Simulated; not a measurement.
# [Te3]- (doublet): Born-Oppenheimer dynamics

What does [Te3]- (doublet) do in its first 15 fs with a Nosé-Hoover thermostat, with the temperature set to 700 K?

The runs use an electronic-structure code, Gaussian basis; BLYP/def2-SVP with D4 dispersion.

1 further run of the same task is left out (set aside as unsound or not needed). Runs told in other sessions of the task aren't counted.

**1. Structure used throughout**

The geometry comes from an earlier relaxation with r2SCAN-D4/def2-SVPD; it is a stationary point. Te takes the def2 core potential; no spin-orbit term is included.

3 atoms, charge -1, spin multiplicity 2.

Atoms are counted from 1 here; the program's logs count them from 0.

Bond lengths: Te1–Te2 2.693 Å, Te2–Te3 2.693 Å. Angles: Te1–Te2–Te3 114.4°.

**2. The run**

in.yaml

```yaml
crystal:
  periodic: [false, false, false]
  atoms:
    - {symbol: Te, position_ang: [-1.885757, -1.119350, -0.741982]}
    - {symbol: Te, position_ang: [0.304909, -0.571859, 0.724877]}
    - {symbol: Te, position_ang: [1.580858, 1.691209, 0.017116]}
basis:
  gaussian: {orbitals: def2-SVP}
total_charge: -1
magnetization: {spin_polarized: true, initial_magnetization: 1}
hamiltonian: {xc: {name: BLYP}, dispersion: d4}
md: {timestep: 1 fs, n_steps: 15, ensemble: nvt_nose_hoover, temperature: 700, initial_velocities: maxwell_boltzmann, seed: 114}
scf: {omitted_lower_state_checks: [starts]}
```

Run with:

```
$ dft run in.yaml --threads 4 --pin off --events-out ev --progress --plain --max-ram 3916MiB
```

The program printed:

```text
Functional definition: BLYP
  name "BLYP"
  cite "Becke, Phys. Rev. A 38, 3098 (1988) doi:10.1103/PhysRevA.38.3098"
  cite "Lee, Yang & Parr, Phys. Rev. B 37, 785 (1988) doi:10.1103/PhysRevB.37.785"
  parameter beta = 0.0042
  parameter a = 0.04918
  parameter b = 0.132
  parameter c = 0.2533
  parameter d = 0.349
  exchange = b88_x(beta = beta)
  correlation = lyp_c(a = a, b = b, c = c, d = d)
these checks for a lower state are left out or cut short: starts
960 factors; their error is unknown
mean field evaluation 1: about -21876.3146 eV, gradient 1.8e1 eV
mean field evaluation 2: about -21862.0716 eV, gradient 4.6e1 eV
mean field evaluation 4: about -21878.8824 eV, gradient 1.4e0 eV
mean field evaluation 8: about -21878.8910 eV, gradient 2.4e-2 eV
mean field evaluation 16: about -21878.8910 eV, gradient 2.2e-5 eV
mean field -21878.89096676 eV, -804.0344129834 hartree, gradient 2.2e-5 eV, S^2 0.750520; 0 other end points of the search recorded, 0 dependent functions left out
the calculation of the forces begins
reference -21878.89126135 eV, -804.0344238096 hartree; 37, 36 occupied and 41, 42 virtual orbitals, 960 factors
md step     0: t =     0.00 fs  T =   700.0 K  F+E_penalty+E_count = -21879.21972022 eV  E_kin = 0.090482 eV  conserved = -21879.12923822 eV  (27 SCF iters)
these checks for a lower state are left out or cut short: starts, cluster_reference, orbital_swaps, neighbouring_geometries, increment
960 factors; their error is unknown
mean field -21878.89289360 eV, -804.0344837936 hartree, gradient 1.3e-5 eV, S^2 0.750520; 0 other end points of the search recorded, 0 dependent functions left out
the calculation of the forces begins
reference -21878.89318830 eV, -804.0344946235 hartree; 37, 36 occupied and 41, 42 virtual orbitals, 960 factors
md step     1: t =     1.00 fs  T =   712.9 K  F+E_penalty+E_count = -21879.22138781 eV  E_kin = 0.092149 eV  conserved = -21879.12923852 eV  (27 SCF iters)
these checks for a lower state are left out or cut short: starts, cluster_reference, orbital_swaps, neighbouring_geometries, increment
960 factors; their error is unknown
mean field -21878.89476426 eV, -804.0345525392 hartree, gradient 1.3e-5 eV, S^2 0.750520; 0 other end points of the search recorded, 0 dependent functions left out
the calculation of the forces begins
reference -21878.89505906 eV, -804.0345633728 hartree; 37, 36 occupied and 41, 42 virtual orbitals, 960 factors
md step     2: t =     2.00 fs  T =   725.3 K  F+E_penalty+E_count = -21879.22299378 eV  E_kin = 0.093755 eV  conserved = -21879.12923880 eV  (27 SCF iters)
these checks for a lower state are left out or cut short: starts, cluster_reference, orbital_swaps, neighbouring_geometries, increment
960 factors; their error is unknown
mean field evaluation 32: about -21878.8965 eV, gradient 1.6e-1 eV
mean field -21878.89657362 eV, -804.0346190317 hartree, gradient 1.3e-5 eV, S^2 0.750519; 0 other end points of the search recorded, 0 dependent functions left out
the calculation of the forces begins
reference -21878.89686852 eV, -804.0346298692 hartree; 37, 36 occupied and 41, 42 virtual orbitals, 960 factors
md step     3: t =     3.00 fs  T =   737.2 K  F+E_penalty+E_count = -21879.22453315 eV  E_kin = 0.095293 eV  conserved = -21879.12923908 eV  (27 SCF iters)
these checks for a lower state are left out or cut short: starts, cluster_reference, orbital_swaps, neighbouring_geometries, increment
960 factors; their error is unknown
mean field -21878.89831702 eV, -804.0346831004 hartree, gradient 1.4e-5 eV, S^2 0.750519; 0 other end points of the search recorded, 0 dependent functions left out
the calculation of the forces begins
reference -21878.89861203 eV, -804.0346939419 hartree; 37, 36 occupied and 41, 42 virtual orbitals, 960 factors
md step     4: t =     4.00 fs  T =   748.6 K  F+E_penalty+E_count = -21879.22600144 eV  E_kin = 0.096759 eV  conserved = -21879.12923928 eV  (27 SCF iters)
these checks for a lower state are left out or cut short: starts, cluster_reference, orbital_swaps, neighbouring_geometries, increment
960 factors; their error is unknown
mean field -21878.89999057 eV, -804.0347446026 hartree, gradient 1.4e-5 eV, S^2 0.750518; 0 other end points of the search recorded, 0 dependent functions left out
the calculation of the forces begins
reference -21878.90028570 eV, -804.0347554481 hartree; 37, 36 occupied and 41, 42 virtual orbitals, 960 factors
md step     5: t =     5.00 fs  T =   759.3 K  F+E_penalty+E_count = -21879.22739491 eV  E_kin = 0.098148 eV  conserved = -21879.12923943 eV  (27 SCF iters)
these checks for a lower state are left out or cut short: starts, cluster_reference, orbital_swaps, neighbouring_geometries, increment
960 factors; their error is unknown
mean field -21878.90159096 eV, -804.0348034155 hartree, gradient 1.4e-5 eV, S^2 0.750518; 0 other end points of the search recorded, 0 dependent functions left out
the calculation of the forces begins
reference -21878.90188619 eV, -804.0348142653 hartree; 37, 36 occupied and 41, 42 virtual orbitals, 960 factors
md step     6: t =     6.00 fs  T =   769.4 K  F+E_penalty+E_count = -21879.22871041 eV  E_kin = 0.099459 eV  conserved = -21879.12923955 eV  (26 SCF iters)
these checks for a lower state are left out or cut short: starts, cluster_reference, orbital_swaps, neighbouring_geometries, increment
960 factors; their error is unknown
mean field evaluation 64: about -21878.9031 eV, gradient 1.4e-5 eV
mean field -21878.90311541 eV, -804.0348594380 hartree, gradient 1.4e-5 eV, S^2 0.750518; 0 other end points of the search recorded, 0 dependent functions left out
the calculation of the forces begins
reference -21878.90341076 eV, -804.0348702920 hartree; 37, 36 occupied and 41, 42 virtual orbitals, 960 factors
md step     7: t =     7.00 fs  T =   778.9 K  F+E_penalty+E_count = -21879.22994535 eV  E_kin = 0.100686 eV  conserved = -21879.12923963 eV  (27 SCF iters)
these checks for a lower state are left out or cut short: starts, cluster_reference, orbital_swaps, neighbouring_geometries, increment
960 factors; their error is unknown
mean field -21878.90456172 eV, -804.0349125890 hartree, gradient 1.4e-5 eV, S^2 0.750517; 0 other end points of the search recorded, 0 dependent functions left out
the calculation of the forces begins
reference -21878.90485719 eV, -804.0349234474 hartree; 37, 36 occupied and 41, 42 virtual orbitals, 960 factors
md step     8: t =     8.00 fs  T =   787.8 K  F+E_penalty+E_count = -21879.23109769 eV  E_kin = 0.101829 eV  conserved = -21879.12923968 eV  (27 SCF iters)
these checks for a lower state are left out or cut short: starts, cluster_reference, orbital_swaps, neighbouring_geometries, increment
960 factors; their error is unknown
mean field -21878.90592821 eV, -804.0349628068 hartree, gradient 1.4e-5 eV, S^2 0.750517; 0 other end points of the search recorded, 0 dependent functions left out
the calculation of the forces begins
reference -21878.90622380 eV, -804.0349736695 hartree; 37, 36 occupied and 41, 42 virtual orbitals, 960 factors
md step     9: t =     9.00 fs  T =   796.0 K  F+E_penalty+E_count = -21879.23216595 eV  E_kin = 0.102885 eV  conserved = -21879.12923970 eV  (27 SCF iters)
these checks for a lower state are left out or cut short: starts, cluster_reference, orbital_swaps, neighbouring_geometries, increment
960 factors; their error is unknown
mean field -21878.90721375 eV, -804.0350100492 hartree, gradient 1.4e-5 eV, S^2 0.750516; 0 other end points of the search recorded, 0 dependent functions left out
the calculation of the forces begins
reference -21878.90750946 eV, -804.0350209164 hartree; 37, 36 occupied and 41, 42 virtual orbitals, 960 factors
md step    10: t =    10.00 fs  T =   803.4 K  F+E_penalty+E_count = -21879.23314915 eV  E_kin = 0.103853 eV  conserved = -21879.12923973 eV  (27 SCF iters)
these checks for a lower state are left out or cut short: starts, cluster_reference, orbital_swaps, neighbouring_geometries, increment
960 factors; their error is unknown
mean field -21878.90841742 eV, -804.0350542836 hartree, gradient 1.4e-5 eV, S^2 0.750516; 0 other end points of the search recorded, 0 dependent functions left out
the calculation of the forces begins
reference -21878.90871326 eV, -804.0350651554 hartree; 37, 36 occupied and 41, 42 virtual orbitals, 960 factors
md step    11: t =    11.00 fs  T =   810.2 K  F+E_penalty+E_count = -21879.23404661 eV  E_kin = 0.104732 eV  conserved = -21879.12923963 eV  (27 SCF iters)
these checks for a lower state are left out or cut short: starts, cluster_reference, orbital_swaps, neighbouring_geometries, increment
960 factors; their error is unknown
mean field evaluation 96: about -21878.9095 eV, gradient 1.5e-4 eV
mean field -21878.90953911 eV, -804.0350955046 hartree, gradient 1.4e-5 eV, S^2 0.750515; 0 other end points of the search recorded, 0 dependent functions left out
the calculation of the forces begins
reference -21878.90983507 eV, -804.0351063811 hartree; 37, 36 occupied and 41, 42 virtual orbitals, 960 factors
md step    12: t =    12.00 fs  T =   816.4 K  F+E_penalty+E_count = -21879.23485838 eV  E_kin = 0.105521 eV  conserved = -21879.12923957 eV  (27 SCF iters)
these checks for a lower state are left out or cut short: starts, cluster_reference, orbital_swaps, neighbouring_geometries, increment
960 factors; their error is unknown
mean field -21878.91057882 eV, -804.0351337133 hartree, gradient 2.7e-5 eV, S^2 0.750515; 0 other end points of the search recorded, 0 dependent functions left out
the calculation of the forces begins
reference -21878.91087491 eV, -804.0351445944 hartree; 37, 36 occupied and 41, 42 virtual orbitals, 960 factors
md step    13: t =    13.00 fs  T =   821.8 K  F+E_penalty+E_count = -21879.23558466 eV  E_kin = 0.106222 eV  conserved = -21879.12923951 eV  (27 SCF iters)
these checks for a lower state are left out or cut short: starts, cluster_reference, orbital_swaps, neighbouring_geometries, increment
960 factors; their error is unknown
mean field -21878.91153687 eV, -804.0351689211 hartree, gradient 2.6e-5 eV, S^2 0.750514; 0 other end points of the search recorded, 0 dependent functions left out
the calculation of the forces begins
reference -21878.91183309 eV, -804.0351798070 hartree; 37, 36 occupied and 41, 42 virtual orbitals, 960 factors
md step    14: t =    14.00 fs  T =   826.5 K  F+E_penalty+E_count = -21879.23622599 eV  E_kin = 0.106834 eV  conserved = -21879.12923939 eV  (27 SCF iters)
these checks for a lower state are left out or cut short: starts, cluster_reference, orbital_swaps, neighbouring_geometries, increment
960 factors; their error is unknown
mean field -21878.91241405 eV, -804.0352011568 hartree, gradient 2.6e-5 eV, S^2 0.750513; 0 other end points of the search recorded, 0 dependent functions left out
the calculation of the forces begins
reference -21878.91271040 eV, -804.0352120475 hartree; 37, 36 occupied and 41, 42 virtual orbitals, 960 factors
these checks for a lower state are left out or cut short: starts
960 factors; their error is unknown
mean field -21878.91241405 eV, -804.0352011568 hartree, gradient 2.6e-5 eV, S^2 0.750513; 0 other end points of the search recorded, 0 dependent functions left out
the calculation of the forces begins
reference -21878.91271040 eV, -804.0352120475 hartree; 37, 36 occupied and 41, 42 virtual orbitals, 960 factors
md step    15: t =    15.00 fs  T =   830.6 K  F+E_penalty+E_count = -21879.23678333 eV  E_kin = 0.107358 eV  conserved = -21879.12923927 eV  (15 SCF iters)
Total energy: -21879.23707968 eV, -804.0471323988 hartree
Atom 0 at    -1.901208    -1.139907    -0.738914 Å, force    -0.501213    -0.139197    -0.324414 eV/Å
Atom 1 at     0.286213    -0.583199     0.717716 Å, force     0.451086     0.071351     0.335297 eV/Å
Atom 2 at     1.615005     1.723105     0.021209 Å, force     0.050127     0.067846    -0.010883 eV/Å
Dipole moment:     0.061240    -0.220560     0.230521 e Å
Checks for a lower state left out: starts
```

Wall time 14 s (4 threads of Arm Neoverse V2, shared host).

**3. The trajectory**

Step by step, with energies from the first frame:

| time (fs) | T (K) | potential (meV) | conserved (meV) | Te2–Te3 (Å) |
| --- | --- | --- | --- | --- |
| 0.0 | 700 | 0.0 | 0.00 | 2.693 |
| 1.0 | 713 | -1.7 | 0.00 | 2.696 |
| 2.0 | 725 | -3.3 | 0.00 | 2.700 |
| 3.0 | 737 | -4.8 | 0.00 | 2.704 |
| 4.0 | 749 | -6.3 | 0.00 | 2.707 |
| 5.0 | 759 | -7.7 | 0.00 | 2.711 |
| 6.0 | 769 | -9.0 | 0.00 | 2.715 |
| 7.0 | 779 | -10.2 | 0.00 | 2.719 |
| 8.0 | 788 | -11.4 | 0.00 | 2.723 |
| 9.0 | 796 | -12.4 | 0.00 | 2.727 |
| 10.0 | 803 | -13.4 | 0.00 | 2.731 |
| 11.0 | 810 | -14.3 | 0.00 | 2.735 |
| 12.0 | 816 | -15.1 | 0.00 | 2.739 |
| 13.0 | 822 | -15.9 | 0.00 | 2.743 |
| 14.0 | 827 | -16.5 | 0.00 | 2.747 |
| 15.0 | 831 | -17.1 | 0.00 | 2.751 |

Positions (Å) and forces (eV/Å) at 15.0 fs:

```xyz
3

Te   -1.901   -1.140   -0.739   -0.501   -0.139   -0.324
Te    0.286   -0.583    0.718    0.451    0.071    0.335
Te    1.615    1.723    0.021    0.050    0.068   -0.011
```

**4. Results**

| quantity | value |
| --- | --- |
| length | 15 steps of 1.0 fs |
| temperature, first and last frame | 700, 831 K |
| temperature, second half | mean 812 K, from 788 to 831 K |
| swing of the potential | 17 meV |
| largest change of the conserved energy | 0.00 meV |
| range of Te2–Te3 | 2.693 to 2.751 Å |

The conserved energy moves by 0.00 meV, 0.0 % of the potential's swing, so the step is short enough for this stretch. Te2–Te3 swings most, by 0.06 Å; no bond breaks. A run of 15 fs gives no averages.
